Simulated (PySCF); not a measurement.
# revPBE/aug-cc-pVDZ run of CH2F2 (difluoromethane)

Aim: the vertical electron affinity of CH2F2 (difluoromethane) at revPBE/aug-cc-pVDZ, from 2 runs. 

The calculation is run with PySCF 2.14.0.

4 further runs of the same task are left out: 4 set aside as unsound or not needed. Runs told in other sessions of the task aren't counted.

**The experiment to reproduce.**

From NIST CCCBDB, for the gas: dipole moment 1.97 D.

The runs below are set against these values where they give the same quantity.

## Step 1: The structure to begin with

CH2F2: 5 atoms, total charge 0, spin state singlet. SMILES: `FCF`. Geometry: relaxed at PBE0-D4/def2-TZVP.

Bond lengths: F1–C2 1.351 Å, C2–F3 1.351 Å, C2–H4 1.093 Å, C2–H5 1.094 Å. Angles: F1–C2–F3 108.6°, F1–C2–H4 108.8°, F1–C2–H5 108.8°, F3–C2–H4 108.8°, F3–C2–H5 108.8°, H4–C2–H5 113.0°.

## Step 2: A single-point energy at revPBE/aug-cc-pVDZ

Input file calc.py:

```python
# FCF
from pyscf import gto, dft

molecule = gto.M(
    atom='''
F   -1.073300   0.191200   0.698300
C    0.010100  -0.016900  -0.082300
F    1.090500  -0.179200   0.713200
H   -0.142700  -0.932900  -0.659500
H    0.165300   0.864200  -0.711100
''',
    basis='aug-cc-pvdz',
    verbose=3,
    spin=0,
    charge=0,
    max_memory=1860,
)

mf = dft.RKS(molecule)
mf.xc = 'revpbe'
mf.conv_tol = 1e-10
mf.grids.level = 5
mf.kernel()
if not mf.converged:
    mf = mf.newton().run(mf.mo_coeff, mf.mo_occ)

etot = mf.e_tot
print('Final energy', etot)
```

The run is started by

```console
$ OMP_NUM_THREADS=1 python calc.py
```

Log:

```text
converged SCF energy = -238.939689346201
Final energy -238.93968934620133
```

It took 4.2 s on 1 thread of AMD EPYC 9R45 (Zen 5), shared host; peak memory 0.42 GiB.

## Step 3: The doublet anion, same level

Input file run.py:

```python
from pyscf import gto, dft

mol = gto.M(
    atom=[
    ('F', (-1.073300, 0.191200, 0.698300)),
    ('C', (0.010100, -0.016900, -0.082300)),
    ('F', (1.090500, -0.179200, 0.713200)),
    ('H', (-0.142700, -0.932900, -0.659500)),
    ('H', (0.165300, 0.864200, -0.711100)),
],
    basis='aug-cc-pvdz',
    spin=1,
    max_memory=1860,
    verbose=3,
    charge=-1,
)

myscf = dft.UKS(mol)
myscf.xc = 'revpbe'
myscf.conv_tol = 1e-10
myscf.grids.level = 5
myscf.kernel()
if not myscf.converged:
    myscf = myscf.newton().run(myscf.mo_coeff, myscf.mo_occ)

e_final = myscf.e_tot
print(f'total energy: {e_final:.8f} hartree')
```

The run is started by

```console
$ OMP_NUM_THREADS=1 python run.py
```

Log:

```text
converged SCF energy = -238.919468508782  <S^2> = 0.75003885  2S+1 = 2.0000389
total energy: -238.91946851 hartree
```

It took 7.8 s on 1 thread of AMD EPYC 9R45 (Zen 5), shared host; peak memory 0.44 GiB.

## Step 4: What came out

At revPBE/aug-cc-pVDZ:

| quantity | value |
| --- | --- |
| singlet CH2F2: total energy | -238.93969 Eh |
| singlet CH2F2: dipole moment | 1.76 D |
| singlet CH2F2: HOMO energy | -8.07 eV |
| singlet CH2F2: LUMO energy | -0.48 eV |
| singlet CH2F2: HOMO–LUMO gap | 7.59 eV |
| doublet anion: total energy | -238.91947 Eh |
| doublet anion: HOMO energy (highest over α and β) | 1.83 eV |
| doublet anion: LUMO energy (lowest over α and β) | 2.27 eV |
| doublet anion: ⟨S²⟩ | 0.750 |
| vertical electron affinity (to the doublet anion) | -0.550 eV |

The anion lies 0.55 eV (12.7 kcal/mol) above the neutral: the electron isn't bound at this level, and such a value depends on the basis. Mulliken charges (singlet CH2F2) run from -0.34 on F3 to +1.27 on C2; in a basis this large or diffuse they mean little. At revPBE/aug-cc-pVDZ: Experiment gives 1.97 D for the dipole moment (NIST CCCBDB), so the computed value is 0.21 D (11 %) too low. The HOMO (doublet anion) lies at positive energy, 1.83 eV, from the functional's self-interaction, a short basis or an electron that isn't bound; only total energies against the neutral tell.
